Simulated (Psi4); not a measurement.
# A workflow on OF2 (oxygen difluoride)

Aim: a structure relaxation (M06-2X/def2-TZVP), then vibrational wavenumbers, then the energy (MP2/def2-TZVPP) of OF2 (oxygen difluoride). 

The calculation is run with Psi4 1.11.

**Measured values to compare with.**

NIST CCCBDB quotes, for the gas: dipole moment 0.3 D.

The results are compared with them further down.

### 1 The structure to begin with

The species is OF2 (3 atoms), meant as a singlet with charge 0. SMILES: `FOF`. The coordinates come from a GFN2-xTB relaxation. The run starts from this shape.

Bond lengths: F1–O2 1.366 Å, O2–F3 1.366 Å. Angles: F1–O2–F3 106.0°.

### 2 A structure relaxation at M06-2X/def2-TZVP (density fitting) (run 1)

calc.inp reads:

```
memory 1.6 GB

molecule system {
  F
  O 1 R2
  F 2 R3 1 A3

  R2 = 1.365612
  R3 = 1.366365
  A3 = 105.97586
  units angstrom
}

set {
  basis def2-TZVP
  geom_maxiter 60
}

e_tot, wfn = optimize('m06-2x', return_wfn=True)
print_variables()
```

On the command line:

```console
$ psi4 calc.inp calc.out -n 1
```

calc.out:

```text
[...]
  Running in cs symmetry.
[...]
  Nuclear repulsion =   75.433396265369169
[...]
  Multiplicity = 1
[...]
  Nalpha       = 13
  Nbeta        = 13
[...]
    Number of basis functions: 93
[...]
   @DF-RKS iter   1:  -274.63135386813531   -4.09334e-01   5.50882e-03 ADIIS/DIIS
[...]
   @DF-RKS iter   8:  -274.67664983191173   -1.30740e-12   4.16935e-09 DIIS
[...]
    Orbital Energies [Eh]
    ---------------------
    Doubly Occupied:
       1Ap   -25.336242     2Ap   -25.336226     3Ap   -19.858467
       4Ap    -1.518230     5Ap    -1.391760     6Ap    -1.071247
       7Ap    -0.714761     8Ap    -0.684006     1App   -0.675929
       2App   -0.578829     9Ap    -0.549153    10Ap    -0.543393
       3App   -0.434605
[...]
  @DF-RKS Final Energy:  -274.67664983191173
   => Energetics <=
    Nuclear Repulsion Energy =             75.4660037057676334
    One-Electron Energy =                -531.2999686850473609
    Two-Electron Energy =                 195.1947369100247727
    DFT Exchange-Correlation Energy =     -14.0374217626567876
    Empirical Dispersion Energy =           0.0000000000000000
    VV10 Nonlocal Energy =                  0.0000000000000000
    Total Energy =                       -274.6766498319117318
[...]
 Multipole Moments:
 ------------------------------------------------------------------------------------
     Multipole            Electronic (a.u.)      Nuclear  (a.u.)        Total (a.u.)
 ------------------------------------------------------------------------------------
 L = 1.  Multiply by 2.5417464519 to convert [e a0] to [Debye]
 Dipole X            :          0.2871860           -0.3756113           -0.0884253
 Dipole Y            :          0.2277137           -0.2977236           -0.0700098
 Dipole Z            :          0.0000000            0.0000000            0.0000000
 Magnitude           :                                                    0.1127848
[...]
  -Total Gradient:
     Atom            X                  Y                   Z
    ------   -----------------  -----------------  -----------------
       1        0.000081758256     0.000031090073     0.000000000000
       2        0.000064589048     0.000086022596     0.000000000000
       3        0.000082953059     0.000064397051     0.000000000000
[...]
    Final optimized geometry and variables:
    Molecular point group: cs
    Full point group: Cs
    Geometry (in Angstrom), charge = 0, multiplicity = 1:
    F
    O             1          R2
    F             2          R3      1          A3
    A3        =  103.1935885029
    R2        =    1.3721083848
    R3        =    1.3721669576
  Variable Map:
  ----------------------------------------------------------------------------
  "CURRENT ENERGY"              =>    -274.676649831912
[...]
```

The script printed:

```text
Optimizer: Optimization complete!
```

Wall time 25 s (1 thread of Intel Xeon Platinum 8259CL at 2.50GHz (Skylake/Cascade Lake), shared host); peak memory 0.63 GiB.

Step by step:

| step | energy from the first frame kept (eV) | largest force (eV/Å) |
| --- | --- | --- |
| 0 | 0.0000 | 0.8172 |
| 1 | -0.0097 | 0.2583 |
| 2 | -0.0133 | 0.0246 |
| 3 | -0.0133 | 0.0055 |

After the run. Bond lengths: F1–O2 1.372 Å, O2–F3 1.372 Å. Angles: F1–O2–F3 103.2°.

### 3 The harmonic vibrations at M06-2X/def2-TZVP (density fitting) (run 2)

job.in reads:

```
memory 1600 MB

molecule {
  F      0.947814    -0.313054     0.488196
  O     -0.012191     0.566540     0.055317
  F     -0.937665    -0.250065    -0.544264
}

set {
  basis                      def2-TZVP
  t                          400.0
  rotational_symmetry_number 2
}

frequency('m06-2x')
print_variables()
```

On the command line:

```console
$ psi4 -i job.in -o job.out -n 1
```

job.out (excerpt; [...] marks lines left out):

```text
[...]
  Running in cs symmetry.
[...]
  Nuclear repulsion =   75.466013930119715
[...]
  Multiplicity = 1
[...]
  Nalpha       = 13
  Nbeta        = 13
[...]
    Number of basis functions: 93
[...]
   @DF-RKS iter   1:  -274.63086002034589   -4.26239e-01   5.56116e-03 DIIS/ADIIS
[...]
  Running in c1 symmetry.
[...]
   @DF-RKS iter  12:  -274.67664983194800   -6.82121e-13   2.09812e-09 DIIS
[...]
    Orbital Energies [Eh]
    ---------------------
    Doubly Occupied:
       1A    -25.336242     2A    -25.336226     3A    -19.858467
       4A     -1.518230     5A     -1.391760     6A     -1.071247
       7A     -0.714761     8A     -0.684006     9A     -0.675929
      10A     -0.578829    11A     -0.549153    12A     -0.543393
      13A     -0.434605
[...]
  @DF-RKS Final Energy:  -274.67664983194800
   => Energetics <=
    Nuclear Repulsion Energy =             75.4660058703688605
    One-Electron Energy =                -531.2999746095463252
    Two-Electron Energy =                 195.1947407584404459
    DFT Exchange-Correlation Energy =     -14.0374218512109721
    Empirical Dispersion Energy =           0.0000000000000000
    VV10 Nonlocal Energy =                  0.0000000000000000
    Total Energy =                       -274.6766498319479979
[...]
 Multipole Moments:
[...]
  -Total Gradient:
     Atom            X                  Y                   Z
    ------   -----------------  -----------------  -----------------
       1       -0.000029220295    -0.000082380118     0.000000072726
       2        0.000024845850    -0.000104710662     0.000000079134
       3       -0.000004437570    -0.000105221974     0.000000085832
[...]
  ==> Harmonic Vibrational Analysis <==
[...]
  Freq [cm^-1]                 529.8144           1038.3652           1106.2813
[...]
  IR activ [km/mol]             1.2690             90.5965             13.9945
[...]
  Total E_0, Enthalpy at 0 [K]                                                         -274.67055696 [Eh]
[...]
  Total H, Enthalpy at  400.00 [K]                                                     -274.66485657 [Eh]
[...]
  Total G, Gibbs energy at  400.00 [K]                                                 -274.70412942 [Eh]
[...]
```

Standard output:

```text
Warning: used thermodynamics relations inappropriate for low-frequency modes: ['529.8144']
```

Run time: 77 s. Hardware: 1 thread of Intel Xeon Platinum 8259CL at 2.50GHz (Skylake/Cascade Lake), shared host; peak memory 0.62 GiB.

### 4 A single-point energy at MP2/def2-TZVPP (density fitting, density fitting for correlation) (run 3)

calc.dat reads:

```
memory 1600 MB

molecule geom {
  0 1
  F      0.947814    -0.313054     0.488196
  O     -0.012191     0.566540     0.055317
  F     -0.937665    -0.250065    -0.544264
  symmetry c1
}

set {
  num_frozen_docc 3
}

result, w = energy("mp2/def2-TZVPP", return_wfn=True)
```

On the command line:

```console
$ psi4 -n 1 calc.dat calc.out
```

calc.out:

```text
[...]
  Running in c1 symmetry.
[...]
  Nuclear repulsion =   75.466013930119715
[...]
  Multiplicity = 1
[...]
  Nalpha       = 13
  Nbeta        = 13
[...]
    Number of basis functions: 93
[...]
   @DF-RHF iter   1:  -273.50072703315743   -6.83126e-01   5.02238e-03 DIIS/ADIIS
[...]
   @DF-RHF iter  12:  -273.57973666135234   -3.63798e-12   4.40354e-09 DIIS
[...]
    Orbital Energies [Eh]
    ---------------------
    Doubly Occupied:
       1A    -26.398061     2A    -26.398039     3A    -20.814753
       4A     -1.774421     5A     -1.642521     6A     -1.275565
       7A     -0.830658     8A     -0.813963     9A     -0.812205
      10A     -0.724435    11A     -0.679980    12A     -0.654361
      13A     -0.570785
[...]
  @DF-RHF Final Energy:  -273.57973666135234
   => Energetics <=
    Nuclear Repulsion Energy =             75.4660139301197148
    One-Electron Energy =                -531.3120078184157364
    Two-Electron Energy =                 182.2662572269436509
    Total Energy =                       -273.5797366613523423
[...]
 Multipole Moments:
 ------------------------------------------------------------------------------------
     Multipole            Electronic (a.u.)      Nuclear  (a.u.)        Total (a.u.)
 ------------------------------------------------------------------------------------
 L = 1.  Multiply by 2.5417464519 to convert [e a0] to [Debye]
 Dipole X            :         -0.0097176            0.0141240            0.0044064
 Dipole Y            :         -0.3316691            0.4790863            0.1474172
 Dipole Z            :          0.0000000            0.0000000            0.0000000
 Magnitude           :                                                    0.1474830
[...]
```

It took 2.5 s on 1 thread of Intel Xeon Platinum 8259CL at 2.50GHz (Skylake/Cascade Lake), shared host; peak memory 0.21 GiB.

### 5 What came out

```
                                                                       quantity             value
                               run 1, M06-2X/def2-TZVP: total energy at the end     -274.67665 Eh
                                         run 1, M06-2X/def2-TZVP: dipole moment            0.29 D
                                           run 1, M06-2X/def2-TZVP: HOMO energy         -11.83 eV
                                           run 1, M06-2X/def2-TZVP: LUMO energy          -0.02 eV
                                         run 1, M06-2X/def2-TZVP: HOMO–LUMO gap          11.80 eV
                            run 2, M06-2X/def2-TZVP: lowest harmonic wavenumber          530 cm⁻¹
                           run 2, M06-2X/def2-TZVP: highest harmonic wavenumber         1106 cm⁻¹
                                     run 2, M06-2X/def2-TZVP: zero-point energy       16.0 kJ/mol
run 2, M06-2X/def2-TZVP: ideal-gas entropy at 400 K (symmetry number 2 as used)  61.6 cal/(mol K)
                                            run 3, MP2/def2-TZVPP: total energy     -274.32675 Eh
                     run 3, MP2/def2-TZVPP: HOMO energy (Hartree–Fock orbitals)         -15.53 eV
                     run 3, MP2/def2-TZVPP: LUMO energy (Hartree–Fock orbitals)           4.23 eV
                   run 3, MP2/def2-TZVPP: HOMO–LUMO gap (Hartree–Fock orbitals)          19.76 eV
             run 3, MP2/def2-TZVPP: correlation energy (3 core orbitals frozen)        -747.0 mEh
```

In words: The optimisation (run 1, M06-2X/def2-TZVP) took 4 steps and changed the energy by -0.013 eV. All 3 modes (run 2, M06-2X/def2-TZVP) are real, so the shape is a minimum at this level. At M06-2X/def2-TZVP: The measured dipole moment is 0.30 D (NIST CCCBDB); the computed value is 0.01 D (4 %) too low.
